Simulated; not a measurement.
Results of PBE+SOC (plane waves, PAW) for cubic perovskite KTaO3.

Settings: plane-wave cutoff 520 eV, 8×8×8 k mesh, Fermi–Dirac smearing 0.01 eV, PAW data made under PBE.

A third-order Birch–Murnaghan fit to the energies gives V0 = 13.024 Å³/atom, B0 = 188 GPa, B′ = 4.5.

```csv
V (Å³/atom),P (GPa)
12.242,?
12.503,?
12.763,3.98
13.024,0.00
13.284,-3.57
13.545,-6.76
13.805,-9.62
```

### Question
Estimate the withheld pressures from this fit; the answers are the runs' own values.

### Answer

- 12.242, P (GPa): 13.37
- 12.503, P (GPa): 8.42

The formula P = (3/2) B0 (x^(7/3) − x^(5/3)) [1 + (3/4)(B′ − 4)(x^(2/3) − 1)] with x = V0/V meets the computed pressures within 0.02 GPa when these rounded values are put in.

Measured, for comparison: bulk modulus 220 GPa (temperature not stated, no zero-point or thermal correction; as tabulated in Tinte et al. (1998), arXiv:cond-mat/9809379). Computed less measured: bulk modulus -15 %.

Note: the relaxation could not lower the start's symmetry, so the cell can be a saddle point above a distorted one.

The computed numbers hold no vibrational or temperature effects.

It cost roughly 5 core-minutes of CPU time.
